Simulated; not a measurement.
# Equilibrium lattice constant a of some III–V compounds

Method: PBEsol (plane waves, PAW). References are measured values corrected to a static lattice or taken at low temperature (these still hold zero-point motion).

Values in Å.

```tsv
solid	reference	PBEsol	error (%)
zinc-blende AlAs	5.649*	5.675	+0.46
zinc-blende InAs	6.047*	6.087	+0.66
wurtzite AlN	3.111¶	3.114	+0.10
zinc-blende InSb	6.468*	6.519	+0.79
zinc-blende InP	5.858*	5.878	+0.34
zinc-blende BP	4.525*	4.520	-0.11
zinc-blende GaP	5.439*	5.438	-0.02
zinc-blende GaAs	5.64*	5.659	+0.34
cubic BN	3.593*	3.606	+0.36
zinc-blende AlP	5.451*	5.470	+0.35
```

Over these 10 solids the mean error is +0.33 %, the mean absolute error 0.35 % (median 0.34 %), and the worst case zinc-blende InSb at +0.79 %; the value is too high in 8 of 10 cases.

A star marks references brought to a static lattice; the others are low-temperature values that still hold zero-point motion, which matters most for light elements.

Spin–orbit coupling is left out, also for the solids with elements from indium on (zinc-blende InAs, zinc-blende InSb, zinc-blende InP); its size isn't shown.

¶ marks references of a special kind: wurtzite AlN, 3.111 Å (measured, low temperature, extrapolated to low temperature; as tabulated in arXiv:1206.3780).

Differences are worked out from the printed values.

Caveats: the gap of the solid is closed in this run (zinc-blende InAs, zinc-blende InSb). The program's density-functional and Hartree–Fock values are scalar-relativistic unless marked +SOC, with PAW data made under PBE.

Not in this set, of the III–V compounds with a reference value in our tables and a result at some level: 4 for a reference at room or unstated temperature; 1 for a high-temperature or high-pressure phase. These can be a level's best or worst cases. At least 3 more with a reference value are held back for tests. Solids without a released value at any level aren't counted. Layered and molecular crystals are counted apart.

References as tabulated in Mejia-Rodriguez and Trickey (2018), arXiv:1807.09216; arXiv:1206.3780; Goldzak et al. (2022), arXiv:2208.04865.

The program is a quantum-chemistry and plane-wave code.
